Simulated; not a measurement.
**BH− (quartet): one geometry, many settings at distance B1–H2 = 0.977 Å**

What do other methods and options give for BH− (quartet) at this geometry, and how long do they take?

The runs use an electronic-structure code, Gaussian basis; the settings change from run to run.

17 further runs of the same task are left out: 11 that didn't finish, 6 set aside as unsound or not needed.

**1. The geometry**

The geometry derives from a PBE0/def2-TZVPD stationary point (not a proven minimum). One bond is set to the value named and the two fragments are kept rigid.

2 atoms, charge -1, spin multiplicity 4.

Atoms are counted from 1 here; the program's logs count them from 0.

Bond lengths: B1–H2 0.977 Å.

As a file:

```xyz
2
BH
B     0.00000    0.00000    0.00000
H     0.00000    0.00000    0.97700
```

**2. HF/aug-cc-pVDZ**

Input file in.yaml:

```yaml
crystal:
  periodic: [false, false, false]
  atoms:
    - {symbol: B, position_ang: [0.000000, 0.000000, 0.000000]}
    - {symbol: H, position_ang: [0.000000, 0.000000, 0.977000]}
basis:
  gaussian: {orbitals: aug-cc-pVDZ, fitting: {mean_field: def2-universal-jkfit}}
total_charge: -1
magnetization: {spin_polarized: true, initial_magnetization: 3}
hamiltonian: {xc: hf}
scf: {lower_state_search: off}
output: {orbitals: {seedname: orbitals}}
```

The run is started by

```
dft run in.yaml --threads 1 --pin off --events-out ev --progress --plain --max-ram 2393MiB
```

The log of the run:

```text
Functional definition: HF
  name "HF"
  cite "Fock, Z. Phys. 61, 126 (1930) doi:10.1007/BF01340294"
  parent pbe
  exchange = exact_x
  correlation = 0
these checks for a lower state are left out or cut short: stability, starts, cluster_reference, orbital_swaps, neighbouring_geometries, increment
93 factors; integrals over basis functions are off by at most 2.0e-1 eV
mean field evaluation 1: about -680.4732 eV, gradient 1.0e1 eV
mean field evaluation 2: about -681.9954 eV, gradient 4.5e0 eV
mean field evaluation 4: about -682.3902 eV, gradient 6.9e-1 eV
mean field evaluation 8: about -682.4010 eV, gradient 9.9e-7 eV
mean field -682.40103857 eV, -25.0777756195 hartree, gradient 9.9e-7 eV, S^2 3.752579; 0 other end points of the search recorded, 0 dependent functions left out
reference -682.40103857 eV, -25.0777756195 hartree; 5, 2 occupied and 27, 30 virtual orbitals, 93 factors
Total energy: -682.40103857 eV, -25.0777756195 hartree
Checks for a lower state left out: stability, starts, cluster_reference, orbital_swaps, neighbouring_geometries, increment
```

Run time: 0.31 s. Hardware: 1 thread of AMD EPYC, shared host.

From the report: ⟨S²⟩ of the determinant 3.753 (pure quartet: 3.75).

**3. HF/cc-pVDZ**

Input file in.yaml:

```yaml
crystal:
  periodic: [false, false, false]
  atoms:
    - {symbol: B, position_ang: [0.000000, 0.000000, 0.000000]}
    - {symbol: H, position_ang: [0.000000, 0.000000, 0.977000]}
basis:
  gaussian: {orbitals: cc-pVDZ}
total_charge: -1
magnetization: {spin_polarized: false, initial_magnetization: 3}
hamiltonian: {xc: hf}
output: {orbitals: {seedname: orbitals}}
```

The command is unchanged.

The log of the run:

```text
Functional definition: HF
  name "HF"
  cite "Fock, Z. Phys. 61, 126 (1930) doi:10.1007/BF01340294"
  parent pbe
  exchange = exact_x
  correlation = 0
177 factors; integrals over basis functions are off by at most 4.0e-4 eV
mean field evaluation 1: about -679.7638 eV, gradient 1.2e1 eV
mean field evaluation 2: about -679.7655 eV, gradient 1.2e1 eV
mean field evaluation 4: about -681.8760 eV, gradient 1.4e0 eV
mean field evaluation 8: about -681.9101 eV, gradient 3.3e-4 eV
mean field -681.91013292 eV, -25.0597351696 hartree, gradient 2.1e-5 eV, S^2 3.750000; 0 other end points of the search recorded, 0 dependent functions left out
reference -681.91013292 eV, -25.0597351696 hartree; 5, 2 occupied and 14, 17 virtual orbitals, 177 factors
Total energy: -681.91013292 eV, -25.0597351696 hartree
```

Wall time 0.25 s (1 thread of AMD EPYC, shared host).

**4. MRCISD+Q(relaxed)(5,7)/def2-SVPD**

Input file in.yaml:

```yaml
crystal:
  periodic: [false, false, false]
  atoms:
    - {symbol: B, position_ang: [0.000000, 0.000000, 0.000000]}
    - {symbol: H, position_ang: [0.000000, 0.000000, 0.977000]}
basis:
  gaussian: {orbitals: def2-SVPD}
total_charge: -1
magnetization: {spin_polarized: false, initial_magnetization: 3}
hamiltonian: {pseudopotentials: {relativity: scalar}}
correlation: {method: fic_mrcisd_q_relaxed, electrons: all, active_space: {window: {electrons: 5, orbitals: 7}}}
```

Same command.

The log of the run, shortened:

```text
Functional definition: HF
  name "HF"
  cite "Fock, Z. Phys. 61, 126 (1930) doi:10.1007/BF01340294"
  parent pbe
[...]
280 factors; integrals over basis functions are off by at most 2.4e-4 eV
[...]
mean field -681.59741894 eV, -25.0482431427 hartree, gradient 1.3e-6 eV, S^2 3.750000; 3 other end points of the search recorded, 0 dependent functions left out
reference -681.59741894 eV, -25.0482431427 hartree; 5, 2 occupied and 23, 26 virtual orbitals, 280 factors
state -682.32966011 eV, -25.0751525092 hartree
contracted CI cycle   1: correlation 0.00000000 eV, 0.0000000000 hartree, residual 9.01e0 eV
contracted CI cycle   2: correlation -1.14617302 eV, -0.0421210814 hartree, residual 2.48e0 eV
contracted CI cycle   3: correlation -1.22400629 eV, -0.0449814014 hartree, residual 7.71e-1 eV
contracted CI cycle   4: correlation -1.23361685 eV, -0.0453345829 hartree, residual 3.53e-1 eV
contracted CI cycle   5: correlation -1.23552562 eV, -0.0454047289 hartree, residual 1.44e-1 eV
contracted CI cycle   6: correlation -1.23584345 eV, -0.0454164090 hartree, residual 6.04e-2 eV
contracted CI cycle   7: correlation -1.23590257 eV, -0.0454185818 hartree, residual 2.60e-2 eV
contracted CI cycle   8: correlation -1.23591287 eV, -0.0454189604 hartree, residual 1.25e-2 eV
contracted CI cycle   9: correlation -1.23591541 eV, -0.0454190535 hartree, residual 5.22e-3 eV
contracted CI cycle  10: correlation -1.23591584 eV, -0.0454190692 hartree, residual 2.24e-3 eV
contracted CI cycle  11: correlation -1.23591592 eV, -0.0454190723 hartree, residual 1.06e-3 eV
state -682.32966011 eV, -25.0751525092 hartree; corrected -683.60257437 eV, -25.1219312457 hartree
Total energy: -683.60257437 eV, -25.1219312457 hartree
Relativity: scalar
```

Wall time 7 s (1 thread of AMD EPYC, shared host).

From the report: 68 determinants; active occupations 1.98, 1.00, 1.00, 1.00, 0.01, 0.01, 0.01.

**5. CCSDT on UHF/def2-TZVP**

Input file in.yaml:

```yaml
crystal:
  periodic: [false, false, false]
  atoms:
    - {symbol: B, position_ang: [0.000000, 0.000000, 0.000000]}
    - {symbol: H, position_ang: [0.000000, 0.000000, 0.977000]}
basis:
  gaussian: {orbitals: def2-TZVP, fitting: {mean_field: def2-universal-jkfit}}
total_charge: -1
magnetization: {spin_polarized: true, initial_magnetization: 3}
correlation: {method: ccsdt, electrons: outside_noble_gas}
scf: {omitted_lower_state_checks: [cluster_reference]}
output: {forces: true}
```

Launched as before.

The log of the run, shortened:

```text
Functional definition: HF
  name "HF"
  cite "Fock, Z. Phys. 61, 126 (1930) doi:10.1007/BF01340294"
  parent pbe
[...]
93 factors; integrals over basis functions are off by at most 2.6e-1 eV
[...]
mean field -682.47071252 eV, -25.0803360900 hartree, gradient 1.2e-6 eV, S^2 3.753227; 0 other end points of the search recorded, 0 dependent functions left out
1 core orbitals not correlated: weight in the atoms' cores, before any rotation towards them, 1.000 or more for the frozen orbitals, at most 0.000 for the correlated occupied ones
reference -682.47071252 eV, -25.0803360900 hartree; 4, 1 occupied and 32, 35 virtual orbitals, 93 factors
second order -1.73505180 eV of doubles, -0.00000000 eV of singles
cycle   1  -2.03182980 eV  change   -3.0e-1 eV  update   4.5e-2
[...]
cycle  14  -2.20791494 eV  change    4.3e-9 eV  update   1.3e-7
[...]
Total energy: -684.67862747 eV, -25.1614754676 hartree
Atom 0 at     0.000000     0.000000     0.000000 Å, force     0.000000     0.000000    -9.567511 eV/Å
Atom 1 at     0.000000     0.000000     0.977000 Å, force    -0.000000    -0.000000     9.567511 eV/Å
Dipole moment:    -0.000000     0.000000     0.217796 e Å
Checks for a lower state left out: cluster_reference
```

Wall time 23 s (1 thread of AMD EPYC, shared host).

From the report: ⟨S²⟩ of the determinant 3.753 (pure quartet: 3.75); correlation -2.2079 eV; T1 0.017; largest double amplitude 0.07.

**6. CCSD(T) on ROHF/aug-cc-pVDZ**

Input file in.yaml:

```yaml
crystal:
  periodic: [false, false, false]
  atoms:
    - {symbol: B, position_ang: [0.000000, 0.000000, 0.000000]}
    - {symbol: H, position_ang: [0.000000, 0.000000, 0.977000]}
basis:
  gaussian: {orbitals: aug-cc-pVDZ, fitting: {mean_field: def2-universal-jkfit}, point_charges: [{charge: -0.50, position_ang: [4.518, -0.057, -0.687]}]}
total_charge: -1
magnetization: {spin_polarized: false, initial_magnetization: 3}
correlation: {method: ccsd_t, electrons: all}
output: {forces: true}
```

Same command.

The log of the run, shortened:

```text
Functional definition: HF
  name "HF"
  cite "Fock, Z. Phys. 61, 126 (1930) doi:10.1007/BF01340294"
  parent pbe
[...]
93 factors; integrals over basis functions are off by at most 2.0e-1 eV
[...]
mean field -680.83664691 eV, -25.0202852864 hartree, gradient 2.8e-6 eV, S^2 3.750000; 13 other end points of the search recorded, 0 dependent functions left out
[...]
determinant -680.83664691 eV, -25.0202852864 hartree, with singles and doubles -682.89188743 eV, -25.0958139824 hartree
determinant -679.86561492 eV, -24.9846005187 hartree, with singles and doubles -681.47470253 eV, -25.0437333977 hartree
determinant -679.56797029 eV, -24.9736622806 hartree, with singles and doubles -681.17035399 eV, -25.0325487953 hartree
determinant -679.30246879 eV, -24.9639052802 hartree, with singles and doubles -680.87258809 eV, -25.0216061004 hartree
determinant -678.60026503 eV, -24.9380997681 hartree, with singles and doubles -680.17417959 eV, -24.9959400612 hartree
determinant -678.56364267 eV, -24.9367539213 hartree, with singles and doubles -680.52316503 eV, -25.0087650397 hartree
reference -680.83664691 eV, -25.0202852864 hartree; 5, 2 occupied and 27, 30 virtual orbitals, 93 factors
second order -1.61537524 eV of doubles, -0.01305007 eV of singles
cycle   1  -2.05534902 eV  change   -1.1e-4 eV  update   6.6e-4
[...]
cycle  10  -2.05542774 eV  change   -1.5e-7 eV  update   3.1e-7
perturbative correction -0.05005256 eV, -0.0018393977 hartree
[...]
Total energy: -682.94212721 eV, -25.0976602602 hartree
Atom 0 at     0.000000     0.000000     0.000000 Å, force    -0.301559     0.003805   -10.180305 eV/Å
Atom 1 at     0.000000     0.000000     0.977000 Å, force     0.007570    -0.000096    10.223371 eV/Å
Dipole moment:     0.328964    -0.004150     0.208249 e Å
```

It took 6.5 s on 1 thread of AMD EPYC, shared host.

From the report: correlation -2.1055 eV; T1 0.018; largest double amplitude 0.08.

**7. All runs side by side**

Where basis and cores are those of an earlier FCI/aug-cc-pVDZ run (-684.4369 eV), and the state is the same kind, the miss against it is given.

| level | correlated | functions | energy (eV) | from FCI (meV) | time |
| --- | --- | --- | --- | --- | --- |
| HF/aug-cc-pVDZ |  | 32 | -682.4010 | 2035.9 | 0.31 s |
| HF/cc-pVDZ |  | 19 | -681.9101 |  | 0.25 s |
| MRCISD+Q(relaxed)(5,7)/def2-SVPD (relativity set) | all | 28 | -683.6026 |  | 7 s |
| CCSDT on UHF/def2-TZVP | outside noble gas | 37 | -684.6786 |  | 23 s |
| CCSD(T) on ROHF/aug-cc-pVDZ (beside a point charge) | all | 32 | -682.9421 |  | 6.5 s |

**8. Summary of results**

```
quantity                         value
    runs                             5
quickest            HF/cc-pVDZ, 0.25 s
 slowest  CCSDT on UHF/def2-TZVP, 23 s
```

What this shows: Total energies in different bases, with other cores or another treatment of relativity can't be set against each other. CCSDT on UHF/def2-TZVP took 92 times as long as HF/cc-pVDZ; the jobs differ in more than the method. Hartree-Fock, CASSCF and CASCI lack dynamic correlation by design.
